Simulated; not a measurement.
For bcc Ta, revPBE (PAW) gives:

| Item | Result |
|---|---|
| lattice parameter a | 3.333 Å |
| bulk modulus B0 | 188 GPa |
| cohesive energy | 7.63 eV/atom |

Problem. What does r²SCAN+rVV10 (plane waves, PAW) give for the same quantities?

Solution. 
- lattice constant a: 3.295 Å (falls by 1.1 %)
- bulk modulus: 205 GPa (goes up by 9.0 %)
- cohesive energy: 8.34 eV/atom (rises by 0.71 eV/atom)

For comparison: lattice constant a 3.299 Å (measured, static lattice: zero-point anharmonic expansion removed; as tabulated in Mejia-Rodriguez and Trickey (2018), arXiv:1807.09216); bulk modulus 198 GPa (measured, corrected for temperature and zero-point phonon effects, our sources range from 194 to 203; as tabulated in Levämäki et al. (2014), arXiv:1402.3671).

Changes are worked out from the printed values.

Unless a cell is named, each level is at its own relaxed cell (revPBE 18.52, r²SCAN+rVV10 17.88 Å³/atom).

Levels without +SOC leave out spin–orbit coupling, which shifts energies and cells of such heavy elements.

The program's density-functional and Hartree–Fock values are scalar-relativistic unless marked +SOC, with PAW data made under PBE.

The program is a quantum-chemistry and plane-wave code.
